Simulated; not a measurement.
# B2H (doublet): one geometry, many settings at distance B1–H3 = 2.590 Å, part 2 of 2

Gaussian basis; the settings change from run to run.

### 10 MRCISD+Q(relaxed)(3,6)/6-31G

in.yaml

```yaml
crystal:
  periodic: [false, false, false]
  atoms:
    - {symbol: B, position_ang: [0.000000, 0.000000, -0.355763]}
    - {symbol: B, position_ang: [0.000000, 0.000000, -1.878475]}
    - {symbol: H, position_ang: [0.000000, 0.000000, 2.234237]}
basis:
  gaussian: {orbitals: 6-31G}
magnetization: {spin_polarized: false, initial_magnetization: 1}
correlation: {method: fic_mrcisd_q_relaxed, electrons: outside_noble_gas, active_space: {window: {electrons: 3, orbitals: 6}, states: [{multiplicity: 2, weights: [1, 1, 1]}, {multiplicity: 4, weights: [1]}]}}
```

On the command line:

```sh
$ dft run in.yaml --threads 1 --pin off --events-out ev --progress --plain --max-ram 2393MiB
```

Standard output:

```text
Functional definition: HF
  name "HF"
  cite "Fock, Z. Phys. 61, 126 (1930) doi:10.1007/BF01340294"
  parent pbe
  exchange = exact_x
  correlation = 0
440 factors; integrals over basis functions are off by at most 2.3e-7 eV
mean field evaluation 1: about -1343.1203 eV, gradient 1.7e1 eV
mean field evaluation 2: about -1343.1222 eV, gradient 1.7e1 eV
mean field evaluation 4: about -1345.8389 eV, gradient 7.4e0 eV
mean field evaluation 8: about -1346.9625 eV, gradient 1.7e0 eV
mean field evaluation 16: about -1346.9973 eV, gradient 9.7e-7 eV
mean field evaluation 32: about -1347.0311 eV, gradient 2.8e-6 eV
mean field evaluation 64: about -1343.7764 eV, gradient 7.0e0 eV
mean field evaluation 96: about -1346.7202 eV, gradient 8.7e-7 eV
mean field evaluation 128: about -1346.6651 eV, gradient 1.1e-1 eV
mean field evaluation 160: about -1346.9980 eV, gradient 5.0e-3 eV
mean field evaluation 192: about -1346.7264 eV, gradient 8.8e-2 eV
mean field -1347.03105972 eV, -49.5024783942 hartree, gradient 2.8e-6 eV, S^2 0.750000; 16 other end points of the search recorded, 0 dependent functions left out
reference -1346.99734666 eV, -49.5012394622 hartree; 6, 5 occupied and 14, 15 virtual orbitals, 440 factors
state -1348.68870644 eV, -49.5633957877 hartree
state -1348.68870644 eV, -49.5633957877 hartree
state -1348.57036192 eV, -49.5590467069 hartree
contracted CI cycle   1: correlation 0.00000000 eV, 0.0000000000 hartree, residual 9.47e0 eV
contracted CI cycle   2: correlation -2.39236923 eV, -0.0879179477 hartree, residual 3.10e0 eV
contracted CI cycle   3: correlation -2.74558459 eV, -0.1008983727 hartree, residual 1.48e0 eV
contracted CI cycle   4: correlation -2.81321058 eV, -0.1033835820 hartree, residual 8.11e-1 eV
contracted CI cycle   5: correlation -2.83527267 eV, -0.1041943487 hartree, residual 4.65e-1 eV
contracted CI cycle   6: correlation -2.84456480 eV, -0.1045358281 hartree, residual 3.69e-1 eV
contracted CI cycle   7: correlation -2.84937850 eV, -0.1047127283 hartree, residual 2.47e-1 eV
contracted CI cycle   8: correlation -2.85144537 eV, -0.1047886847 hartree, residual 1.63e-1 eV
contracted CI cycle   9: correlation -2.85235882 eV, -0.1048222534 hartree, residual 9.57e-2 eV
contracted CI cycle  10: correlation -2.85262225 eV, -0.1048319340 hartree, residual 5.20e-2 eV
contracted CI cycle  11: correlation -2.85270315 eV, -0.1048349073 hartree, residual 2.22e-2 eV
contracted CI cycle  12: correlation -2.85272374 eV, -0.1048356638 hartree, residual 1.33e-2 eV
contracted CI cycle  13: correlation -2.85273181 eV, -0.1048359604 hartree, residual 9.65e-3 eV
contracted CI cycle  14: correlation -2.85273576 eV, -0.1048361056 hartree, residual 6.41e-3 eV
contracted CI cycle  15: correlation -2.85273717 eV, -0.1048361574 hartree, residual 3.68e-3 eV
contracted CI cycle  16: correlation -2.85273753 eV, -0.1048361707 hartree, residual 1.90e-3 eV
contracted CI cycle  17: correlation -2.85273765 eV, -0.1048361748 hartree, residual 1.02e-3 eV
contracted CI cycle   1: correlation 0.00000000 eV, 0.0000000000 hartree, residual 9.47e0 eV
contracted CI cycle   2: correlation -2.39236923 eV, -0.0879179477 hartree, residual 3.10e0 eV
contracted CI cycle   3: correlation -2.74558459 eV, -0.1008983727 hartree, residual 1.48e0 eV
contracted CI cycle   4: correlation -2.81321058 eV, -0.1033835820 hartree, residual 8.11e-1 eV
contracted CI cycle   5: correlation -2.83527267 eV, -0.1041943487 hartree, residual 4.65e-1 eV
contracted CI cycle   6: correlation -2.84456480 eV, -0.1045358281 hartree, residual 3.69e-1 eV
contracted CI cycle   7: correlation -2.84937850 eV, -0.1047127283 hartree, residual 2.47e-1 eV
contracted CI cycle   8: correlation -2.85144537 eV, -0.1047886847 hartree, residual 1.63e-1 eV
contracted CI cycle   9: correlation -2.85235882 eV, -0.1048222534 hartree, residual 9.57e-2 eV
contracted CI cycle  10: correlation -2.85262225 eV, -0.1048319340 hartree, residual 5.20e-2 eV
contracted CI cycle  11: correlation -2.85270315 eV, -0.1048349073 hartree, residual 2.22e-2 eV
contracted CI cycle  12: correlation -2.85272374 eV, -0.1048356638 hartree, residual 1.33e-2 eV
contracted CI cycle  13: correlation -2.85273181 eV, -0.1048359604 hartree, residual 9.65e-3 eV
contracted CI cycle  14: correlation -2.85273576 eV, -0.1048361056 hartree, residual 6.41e-3 eV
contracted CI cycle  15: correlation -2.85273717 eV, -0.1048361574 hartree, residual 3.68e-3 eV
contracted CI cycle  16: correlation -2.85273753 eV, -0.1048361707 hartree, residual 1.90e-3 eV
contracted CI cycle  17: correlation -2.85273765 eV, -0.1048361748 hartree, residual 1.02e-3 eV
state -1348.68870644 eV, -49.5633957877 hartree; corrected -1351.96780290 eV, -49.6839003599 hartree
state -1348.68870644 eV, -49.5633957877 hartree; corrected -1351.96780290 eV, -49.6839003599 hartree
contracted CI cycle   1: correlation 0.00000000 eV, 0.0000000000 hartree, residual 9.91e0 eV
contracted CI cycle   2: correlation -2.79548159 eV, -0.1027320536 hartree, residual 4.10e0 eV
contracted CI cycle   3: correlation -3.40495973 eV, -0.1251299622 hartree, residual 2.30e0 eV
contracted CI cycle   4: correlation -3.60205632 eV, -0.1323731280 hartree, residual 1.19e0 eV
contracted CI cycle   5: correlation -3.65309450 eV, -0.1342487468 hartree, residual 7.37e-1 eV
contracted CI cycle   6: correlation -3.67171080 eV, -0.1349328832 hartree, residual 4.57e-1 eV
contracted CI cycle   7: correlation -3.67906721 eV, -0.1352032261 hartree, residual 1.96e-1 eV
contracted CI cycle   8: correlation -3.68012787 eV, -0.1352422048 hartree, residual 9.05e-2 eV
contracted CI cycle   9: correlation -3.68035626 eV, -0.1352505979 hartree, residual 3.90e-2 eV
contracted CI cycle  10: correlation -3.68039901 eV, -0.1352521688 hartree, residual 1.69e-2 eV
contracted CI cycle  11: correlation -3.68040725 eV, -0.1352524719 hartree, residual 7.09e-3 eV
contracted CI cycle  12: correlation -3.68040907 eV, -0.1352525386 hartree, residual 3.60e-3 eV
contracted CI cycle  13: correlation -3.68040964 eV, -0.1352525597 hartree, residual 2.21e-3 eV
contracted CI cycle  14: correlation -3.68040987 eV, -0.1352525680 hartree, residual 1.41e-3 eV
contracted CI cycle  15: correlation -3.68040994 eV, -0.1352525707 hartree, residual 6.96e-4 eV
contracted CI cycle  16: correlation -3.68040995 eV, -0.1352525711 hartree, residual 3.32e-4 eV
contracted CI cycle  17: correlation -3.68040996 eV, -0.1352525713 hartree, residual 1.18e-4 eV
state -1348.57036192 eV, -49.5590467069 hartree; corrected -1353.20534993 eV, -49.7293793744 hartree
state -1348.64475050 eV, -49.5617804368 hartree
contracted CI cycle   1: correlation 0.00000000 eV, 0.0000000000 hartree, residual 9.90e0 eV
contracted CI cycle   2: correlation -2.80446199 eV, -0.1030620773 hartree, residual 4.10e0 eV
contracted CI cycle   3: correlation -3.42328053 eV, -0.1258032391 hartree, residual 2.35e0 eV
contracted CI cycle   4: correlation -3.64009456 eV, -0.1337710078 hartree, residual 1.28e0 eV
contracted CI cycle   5: correlation -3.70677870 eV, -0.1362216048 hartree, residual 9.09e-1 eV
contracted CI cycle   6: correlation -3.74077055 eV, -0.1374707822 hartree, residual 6.39e-1 eV
contracted CI cycle   7: correlation -3.76182376 eV, -0.1382444734 hartree, residual 3.91e-1 eV
contracted CI cycle   8: correlation -3.77196230 eV, -0.1386170578 hartree, residual 3.93e-1 eV
contracted CI cycle   9: correlation -3.78069282 eV, -0.1389378984 hartree, residual 3.62e-1 eV
contracted CI cycle  10: correlation -3.78663468 eV, -0.1391562580 hartree, residual 2.20e-1 eV
contracted CI cycle  11: correlation -3.78812910 eV, -0.1392111769 hartree, residual 1.10e-1 eV
contracted CI cycle  12: correlation -3.78846994 eV, -0.1392237023 hartree, residual 4.89e-2 eV
contracted CI cycle  13: correlation -3.78854022 eV, -0.1392262850 hartree, residual 1.92e-2 eV
contracted CI cycle  14: correlation -3.78855102 eV, -0.1392266821 hartree, residual 7.80e-3 eV
contracted CI cycle  15: correlation -3.78855259 eV, -0.1392267398 hartree, residual 3.43e-3 eV
contracted CI cycle  16: correlation -3.78855293 eV, -0.1392267521 hartree, residual 1.41e-3 eV
contracted CI cycle  17: correlation -3.78855300 eV, -0.1392267546 hartree, residual 6.34e-4 eV
contracted CI cycle  18: correlation -3.78855302 eV, -0.1392267554 hartree, residual 4.41e-4 eV
contracted CI cycle  19: correlation -3.78855303 eV, -0.1392267557 hartree, residual 2.66e-4 eV
contracted CI cycle  20: correlation -3.78855303 eV, -0.1392267558 hartree, residual 1.44e-4 eV
contracted CI cycle  21: correlation -3.78855303 eV, -0.1392267559 hartree, residual 1.12e-4 eV
contracted CI cycle  22: correlation -3.78855303 eV, -0.1392267559 hartree, residual 1.15e-4 eV
contracted CI cycle  23: correlation -3.78855303 eV, -0.1392267559 hartree, residual 9.08e-5 eV
contracted CI cycle  24: correlation -3.78855303 eV, -0.1392267559 hartree, residual 4.25e-5 eV
contracted CI cycle  25: correlation -3.78855303 eV, -0.1392267559 hartree, residual 1.69e-5 eV
contracted CI cycle  26: correlation -3.78855303 eV, -0.1392267559 hartree, residual 6.62e-6 eV
state -1348.64475050 eV, -49.5617804368 hartree; corrected -1354.29528035 eV, -49.7694335786 hartree
state -1348.03077827 eV, -49.5392173733 hartree
state -1348.03066893 eV, -49.5392133553 hartree
state -1347.72178330 eV, -49.5278620175 hartree
contracted CI cycle   1: correlation 0.00000000 eV, 0.0000000000 hartree, residual 9.38e0 eV
contracted CI cycle   2: correlation -2.50103619 eV, -0.0919113847 hartree, residual 3.74e0 eV
contracted CI cycle   3: correlation -3.15435053 eV, -0.1159202438 hartree, residual 2.63e0 eV
contracted CI cycle   4: correlation -3.39765721 eV, -0.1248615994 hartree, residual 1.41e0 eV
contracted CI cycle   5: correlation -3.45311723 eV, -0.1268997175 hartree, residual 6.48e-1 eV
contracted CI cycle   6: correlation -3.46646698 eV, -0.1273903119 hartree, residual 2.83e-1 eV
contracted CI cycle   7: correlation -3.47085769 eV, -0.1275516676 hartree, residual 2.14e-1 eV
contracted CI cycle   8: correlation -3.47378889 eV, -0.1276593872 hartree, residual 2.14e-1 eV
contracted CI cycle   9: correlation -3.47613022 eV, -0.1277454295 hartree, residual 1.48e-1 eV
contracted CI cycle  10: correlation -3.47700204 eV, -0.1277774680 hartree, residual 7.48e-2 eV
contracted CI cycle  11: correlation -3.47719510 eV, -0.1277845629 hartree, residual 3.31e-2 eV
contracted CI cycle  12: correlation -3.47723096 eV, -0.1277858809 hartree, residual 1.77e-2 eV
contracted CI cycle  13: correlation -3.47724099 eV, -0.1277862493 hartree, residual 9.18e-3 eV
contracted CI cycle  14: correlation -3.47724378 eV, -0.1277863521 hartree, residual 4.80e-3 eV
contracted CI cycle  15: correlation -3.47724445 eV, -0.1277863764 hartree, residual 2.22e-3 eV
contracted CI cycle  16: correlation -3.47724460 eV, -0.1277863822 hartree, residual 9.21e-4 eV
contracted CI cycle  17: correlation -3.47724463 eV, -0.1277863833 hartree, residual 3.79e-4 eV
state -1348.03077827 eV, -49.5392173733 hartree; corrected -1352.66362600 eV, -49.7094713872 hartree
contracted CI cycle   1: correlation 0.00000000 eV, 0.0000000000 hartree, residual 9.38e0 eV
contracted CI cycle   2: correlation -2.50111420 eV, -0.0919142516 hartree, residual 3.74e0 eV
contracted CI cycle   3: correlation -3.15681307 eV, -0.1160107406 hartree, residual 2.63e0 eV
contracted CI cycle   4: correlation -3.39951625 eV, -0.1249299179 hartree, residual 1.39e0 eV
contracted CI cycle   5: correlation -3.45396619 eV, -0.1269309162 hartree, residual 6.33e-1 eV
contracted CI cycle   6: correlation -3.46651229 eV, -0.1273919770 hartree, residual 2.86e-1 eV
contracted CI cycle   7: correlation -3.47059124 eV, -0.1275418756 hartree, residual 2.16e-1 eV
contracted CI cycle   8: correlation -3.47318940 eV, -0.1276373563 hartree, residual 2.09e-1 eV
contracted CI cycle   9: correlation -3.47574415 eV, -0.1277312417 hartree, residual 1.68e-1 eV
contracted CI cycle  10: correlation -3.47688312 eV, -0.1277730980 hartree, residual 9.97e-2 eV
contracted CI cycle  11: correlation -3.47722397 eV, -0.1277856238 hartree, residual 5.01e-2 eV
contracted CI cycle  12: correlation -3.47730787 eV, -0.1277887072 hartree, residual 2.20e-2 eV
contracted CI cycle  13: correlation -3.47732391 eV, -0.1277892966 hartree, residual 1.09e-2 eV
contracted CI cycle  14: correlation -3.47732758 eV, -0.1277894316 hartree, residual 5.43e-3 eV
contracted CI cycle  15: correlation -3.47732851 eV, -0.1277894658 hartree, residual 2.39e-3 eV
contracted CI cycle  16: correlation -3.47732868 eV, -0.1277894720 hartree, residual 1.20e-3 eV
contracted CI cycle  17: correlation -3.47732873 eV, -0.1277894737 hartree, residual 6.07e-4 eV
contracted CI cycle  18: correlation -3.47732874 eV, -0.1277894741 hartree, residual 2.55e-4 eV
state -1348.03066893 eV, -49.5392133553 hartree; corrected -1352.66360803 eV, -49.7094707269 hartree
contracted CI cycle   1: correlation 0.00000000 eV, 0.0000000000 hartree, residual 9.42e0 eV
contracted CI cycle   2: correlation -2.68684965 eV, -0.0987399034 hartree, residual 3.58e0 eV
contracted CI cycle   3: correlation -3.27876902 eV, -0.1204925391 hartree, residual 2.38e0 eV
contracted CI cycle   4: correlation -3.45598091 eV, -0.1270049560 hartree, residual 1.53e0 eV
contracted CI cycle   5: correlation -3.52748331 eV, -0.1296326206 hartree, residual 8.04e-1 eV
contracted CI cycle   6: correlation -3.54759074 eV, -0.1303715552 hartree, residual 3.83e-1 eV
contracted CI cycle   7: correlation -3.55293564 eV, -0.1305679766 hartree, residual 1.99e-1 eV
contracted CI cycle   8: correlation -3.55464976 eV, -0.1306309693 hartree, residual 1.31e-1 eV
contracted CI cycle   9: correlation -3.55536749 eV, -0.1306573452 hartree, residual 8.70e-2 eV
contracted CI cycle  10: correlation -3.55566028 eV, -0.1306681052 hartree, residual 5.89e-2 eV
contracted CI cycle  11: correlation -3.55577981 eV, -0.1306724977 hartree, residual 3.08e-2 eV
contracted CI cycle  12: correlation -3.55581397 eV, -0.1306737531 hartree, residual 1.54e-2 eV
contracted CI cycle  13: correlation -3.55582078 eV, -0.1306740034 hartree, residual 8.14e-3 eV
contracted CI cycle  14: correlation -3.55582277 eV, -0.1306740766 hartree, residual 4.58e-3 eV
contracted CI cycle  15: correlation -3.55582358 eV, -0.1306741062 hartree, residual 2.68e-3 eV
contracted CI cycle  16: correlation -3.55582386 eV, -0.1306741165 hartree, residual 1.47e-3 eV
contracted CI cycle  17: correlation -3.55582394 eV, -0.1306741196 hartree, residual 7.74e-4 eV
contracted CI cycle  18: correlation -3.55582396 eV, -0.1306741204 hartree, residual 4.28e-4 eV
contracted CI cycle  19: correlation -3.55582397 eV, -0.1306741206 hartree, residual 2.73e-4 eV
contracted CI cycle  20: correlation -3.55582397 eV, -0.1306741208 hartree, residual 1.99e-4 eV
contracted CI cycle  21: correlation -3.55582397 eV, -0.1306741208 hartree, residual 1.30e-4 eV
state -1347.72178330 eV, -49.5278620175 hartree; corrected -1352.38104770 eV, -49.6990868260 hartree
state -1349.25298647 eV, -49.5841326961 hartree
contracted CI cycle   1: correlation 0.00000000 eV, 0.0000000000 hartree, residual 9.41e0 eV
contracted CI cycle   2: correlation -2.52868902 eV, -0.0929276075 hartree, residual 3.79e0 eV
contracted CI cycle   3: correlation -3.15952835 eV, -0.1161105252 hartree, residual 2.63e0 eV
contracted CI cycle   4: correlation -3.41266590 eV, -0.1254131588 hartree, residual 1.51e0 eV
contracted CI cycle   5: correlation -3.47766737 eV, -0.1278019187 hartree, residual 7.08e-1 eV
contracted CI cycle   6: correlation -3.49440299 eV, -0.1284169412 hartree, residual 3.15e-1 eV
contracted CI cycle   7: correlation -3.49865805 eV, -0.1285733118 hartree, residual 1.82e-1 eV
contracted CI cycle   8: correlation -3.50048922 eV, -0.1286406062 hartree, residual 1.59e-1 eV
contracted CI cycle   9: correlation -3.50166662 eV, -0.1286838747 hartree, residual 1.06e-1 eV
contracted CI cycle  10: correlation -3.50217850 eV, -0.1287026861 hartree, residual 6.59e-2 eV
contracted CI cycle  11: correlation -3.50237242 eV, -0.1287098125 hartree, residual 3.91e-2 eV
contracted CI cycle  12: correlation -3.50243349 eV, -0.1287120567 hartree, residual 2.62e-2 eV
contracted CI cycle  13: correlation -3.50246404 eV, -0.1287131793 hartree, residual 1.79e-2 eV
contracted CI cycle  14: correlation -3.50247671 eV, -0.1287136449 hartree, residual 1.11e-2 eV
contracted CI cycle  15: correlation -3.50248052 eV, -0.1287137851 hartree, residual 5.04e-3 eV
contracted CI cycle  16: correlation -3.50248137 eV, -0.1287138164 hartree, residual 2.17e-3 eV
contracted CI cycle  17: correlation -3.50248154 eV, -0.1287138225 hartree, residual 9.28e-4 eV
contracted CI cycle  18: correlation -3.50248157 eV, -0.1287138235 hartree, residual 4.07e-4 eV
contracted CI cycle  19: correlation -3.50248157 eV, -0.1287138236 hartree, residual 1.93e-4 eV
state -1349.25298647 eV, -49.5841326961 hartree; corrected -1353.78646325 eV, -49.7507348951 hartree
state -1348.03077827 eV, -49.5392173733 hartree; corrected -1352.66362600 eV, -49.7094713872 hartree
state -1348.03066893 eV, -49.5392133553 hartree; corrected -1352.66360803 eV, -49.7094707269 hartree
state -1347.72178330 eV, -49.5278620175 hartree; corrected -1352.38104770 eV, -49.6990868260 hartree
state -1349.25298647 eV, -49.5841326961 hartree; corrected -1353.78646325 eV, -49.7507348951 hartree
the orbitals are reached from a further start. From the first start the search ends at -1348.64813124 eV, -49.5619046767 hartree
WARN: the results are in doubt because another end's mean lies 0.389 eV lower, and its corrected mean 0.015 eV higher
Total energy: -1352.87368625 eV, -49.7171909588 hartree
In doubt: another end's mean lies 0.389 eV lower, and its corrected mean 0.015 eV higher
```

Run time: 5 s. Hardware: 1 thread of Arm Neoverse V1, shared host.

From the report: 46 determinants; active occupations (of the averaged states) 1.18, 0.96, 0.75, 0.05, 0.04, 0.03. The program marks this result as in doubt; its last lines say why.

### 11 The runs in one table

Where basis and cores are those of an earlier FCI/6-31G run (-1352.7031 eV), and the state is the same kind, the miss against it is given. † marks a result that the program doubts.

| level | correlated | functions | energy (eV) | from FCI (meV) | time |
| --- | --- | --- | --- | --- | --- |
| BCCD(T) on UHF/STO-3G † | outside noble gas | 11 | -1333.1098 |  | 1.4 s |
| CASSCF(3,5)/6-31G |  | 20 | -1349.1963 | 3506.7 | 1.1 s |
| CCSD(T) on UHF/6-31G † | outside noble gas | 20 | -1352.8420 | -138.9 | 0.72 s |
| CASSCF(1,7)/6-31G (beside a point charge) |  | 20 | -1347.1988 |  | 0.99 s |
| CISD/6-31G* | all | 32 | -1352.0628 |  | 1.8 s |
| NEVPT2(1,5)/6-31G † | all | 20 | -1349.4793 |  | 1.7 s |
| CISD/6-31++G** | outside noble gas | 44 | -1351.9666 |  | 2.4 s |
| CISDT/6-31G | outside noble gas | 20 | -1352.2885 | 414.5 | 1.4 s |
| MRCISD+Q(relaxed)(3,6)/6-31G (mean of several states) † | outside noble gas | 20 | -1352.8737 |  | 5 s |

### 12 Results

The summary covers parts 1 to 2.

| quantity | value |
| --- | --- |
| runs | 9 |
| quickest | CCSD(T) on UHF/6-31G †, 0.72 s |
| slowest | MRCISD+Q(relaxed)(3,6)/6-31G (mean of several states) †, 5 s |

What this shows: Total energies in different bases, with other cores or another treatment of relativity can't be set against each other. MRCISD+Q(relaxed)(3,6)/6-31G (mean of several states) † took 7 times as long as CCSD(T) on UHF/6-31G †; the jobs differ in more than the method. Among the correlated runs with a miss given, it spans -139 to +415 meV. Hartree-Fock, CASSCF and CASCI lack dynamic correlation by design.
